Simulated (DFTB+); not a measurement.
DFTB+ input (SCC-DFTB): The folder sk holds the Slater-Koster set scc that CP2K ships.

```
Geometry = xyzFormat {
13

C      0.00000000    -0.00000000     0.00000000
C     -0.00417723     0.75450823     1.26976351
C     -0.00404543    -0.77165127     1.25941949
C      0.76720458     0.00862060    -1.26211027
C     -0.75898192     0.00852243    -1.26707274
H     -0.91665785     1.25361755     1.57173539
H      0.90625614     1.25373480     1.57766269
H     -0.91643948    -1.27496555     1.55459713
H      0.90647452    -1.27484830     1.56052443
H      1.26948429    -0.90074418    -1.56819650
H      1.26932686     0.92213758    -1.55584135
H     -1.25914353    -0.90090683    -1.57641846
H     -1.25930095     0.92197493    -1.56406331
}
Hamiltonian = DFTB {
  SCC = Yes
  SCCTolerance = 1e-8
  MaxSCCIterations = 300
  Charge = 0
  SlaterKosterFiles = Type2FileNames {
    Prefix = "sk/"
    Separator = ""
    Suffix = ".spl"
    LowerCaseTypeName = Yes
  }
  MaxAngularMomentum {
    C = "p"
    H = "s"
  }
  Filling = Fermi { Temperature [K] = 0 }
}
ParserOptions { ParserVersion = 14 }
```

Output:

```
|===============================================================================
|
|
|  Copyright (C) 2006 - 2025  DFTB+ developers group
|
|===============================================================================
|
|  When publishing results obtained with DFTB+, please cite the following
|  reference:
|
|    Recent Developments in DFTB+, a Software Package for Efficient Atomistic
|    Quantum Mechanical Simulations, J. Phys. Chem. A 129, 5373−5390 (2025).
|    [https://doi.org/10.1021/acs.jpca.5c01146]
|
|  You should also cite additional publications crediting the parametrization
|  data you use. Please consult the documentation of the SK-files for the
|  references.
|
|===============================================================================

Reading input file 'dftb_in.hsd'
Parser version: 14

--------------------------------------------------------------------------------
Reading SK-files:
./sk/cc.spl
./sk/ch.spl
./sk/hh.spl
Done.

Processed input in HSD format written to 'dftb_pin.hsd'

Starting initialization...
--------------------------------------------------------------------------------
Mode:                        Static calculation
Self consistent charges:     Yes
SCC-tolerance:                 0.100000E-07
Max. scc iterations:                    300
Shell resolved Hubbard:      No
Spin polarisation:           No
Nr. of up electrons:            14.000000
Nr. of down electrons:          14.000000
Periodic boundaries:         No
Electronic solver:           Relatively robust
Mixer:                       Broyden mixer
Mixing parameter:                  0.200000
Nr. of chrg. vec. in memory:            300
Max. SCC-cycles:                        300
Electronic temperature:              0.100000E-07 H      0.272114E-06 eV
Initial charges:             Set automatically (system chrg:   0.000E+00)
Included shells:             C:  s, p
                             H:  s
Extra options:
                             Mulliken analysis

--------------------------------------------------------------------------------

***  Geometry step: 0

 iSCC Total electronic   Diff electronic      SCC error
    1   -0.11743557E+02    0.00000000E+00    0.20762680E+00
    2   -0.11745796E+02   -0.11743557E+02    0.15092414E+00
    3   -0.11747563E+02   -0.22393057E-02    0.52776236E-01
    4   -0.11747633E+02   -0.17670961E-02    0.81231298E-03
    5   -0.11747633E+02   -0.69799082E-04    0.19957130E-06
>> Charges saved for restart in charges.bin
    6   -0.11747633E+02   -0.99822426E-08    0.12899770E-09

Total Energy:                      -11.5020736966 H         -312.9873 eV
Extrapolated to 0K:                -11.5020736966 H         -312.9873 eV
Total Mermin free energy:          -11.5020736966 H         -312.9873 eV
Force related energy:              -11.5020736966 H         -312.9873 eV

 Fermi distribution function

Calculation with static geometry

********************************************************************************
 iSCC Total electronic   Diff electronic      SCC error
    6   -0.11747633E+02   -0.99822426E-08    0.12899770E-09
********************************************************************************

 Total charge:    -0.00000000

 Atomic gross charges (e)
 Atom           Charge
    1       0.04541748
    2      -0.15163448
    3      -0.15163448
    4      -0.15163448
    5      -0.15163448
    6       0.07014005
    7       0.07014006
    8       0.07014005
    9       0.07014005
   10       0.07014006
   11       0.07014006
   12       0.07014006
   13       0.07014006

Nr. of electrons (up):     28.00000000
Atom populations (up)
 Atom       Population
    1       3.95458252
    2       4.15163448
    3       4.15163448
    4       4.15163448
    5       4.15163448
    6       0.92985995
    7       0.92985994
    8       0.92985995
    9       0.92985995
   10       0.92985994
   11       0.92985994
   12       0.92985994
   13       0.92985994

l-shell populations (up)
 Atom Sh.   l       Population
    1   1   0       1.11451363
    1   2   1       2.84006889
    2   1   0       1.21965409
    2   2   1       2.93198039
    3   1   0       1.21965409
    3   2   1       2.93198039
    4   1   0       1.21965409
    4   2   1       2.93198039
    5   1   0       1.21965409
    5   2   1       2.93198039
    6   1   0       0.92985995
    7   1   0       0.92985994
    8   1   0       0.92985995
    9   1   0       0.92985995
   10   1   0       0.92985994
   11   1   0       0.92985994
   12   1   0       0.92985994
   13   1   0       0.92985994

Orbital populations (up)
 Atom Sh.   l   m       Population  Label
    1   1   0   0       1.11451363  s
    1   2   1  -1       1.06234930  p_y
    1   2   1   0       0.71535802  p_z
    1   2   1   1       1.06236157  p_x
    2   1   0   0       1.21965409  s
    2   2   1  -1       0.90457854  p_y
    2   2   1   0       1.07175148  p_z
    2   2   1   1       0.95565038  p_x
    3   1   0   0       1.21965409  s
    3   2   1  -1       0.90102653  p_y
    3   2   1   0       1.07530333  p_z
    3   2   1   1       0.95565052  p_x
    4   1   0   0       1.21965409  s
    4   2   1  -1       0.95565451  p_y
    4   2   1   0       1.07438127  p_z
    4   2   1   1       0.90194462  p_x
    5   1   0   0       1.21965409  s
    5   2   1  -1       0.95565474  p_y
    5   2   1   0       1.07267729  p_z
    5   2   1   1       0.90364837  p_x
    6   1   0   0       0.92985995  s
    7   1   0   0       0.92985994  s
    8   1   0   0       0.92985995  s
    9   1   0   0       0.92985995  s
   10   1   0   0       0.92985994  s
   11   1   0   0       0.92985994  s
   12   1   0   0       0.92985994  s
   13   1   0   0       0.92985994  s

Fermi level:                        -0.0622349623 H           -1.6935 eV
Band energy:                       -11.1467475505 H         -303.3184 eV
TS:                                  0.0000000000 H            0.0000 eV
Band free energy (E-TS):           -11.1467475505 H         -303.3184 eV
Extrapolated E(0K):                -11.1467475505 H         -303.3184 eV
Input / Output electrons (q):     28.0000000000     28.0000000000

Energy H0:                         -11.7523580428 H         -319.7979 eV
Energy SCC:                          0.0047251962 H            0.1286 eV
Total Electronic energy:           -11.7476328466 H         -319.6694 eV
Repulsive energy:                    0.2455591500 H            6.6820 eV
Total energy:                      -11.5020736966 H         -312.9873 eV
Extrapolated to 0:                 -11.5020736966 H         -312.9873 eV
Total Mermin free energy:          -11.5020736966 H         -312.9873 eV
Force related energy:              -11.5020736966 H         -312.9873 eV

Non-constrained calculation

SCC converged

Dipole moment:   -0.00000000   -0.00000000   -0.00000000 au
Dipole moment:   -0.00000000   -0.00000000   -0.00000001 Debye
```

The geometry given is a B3LYP-D3(BJ)/def2-TZVP minimum.
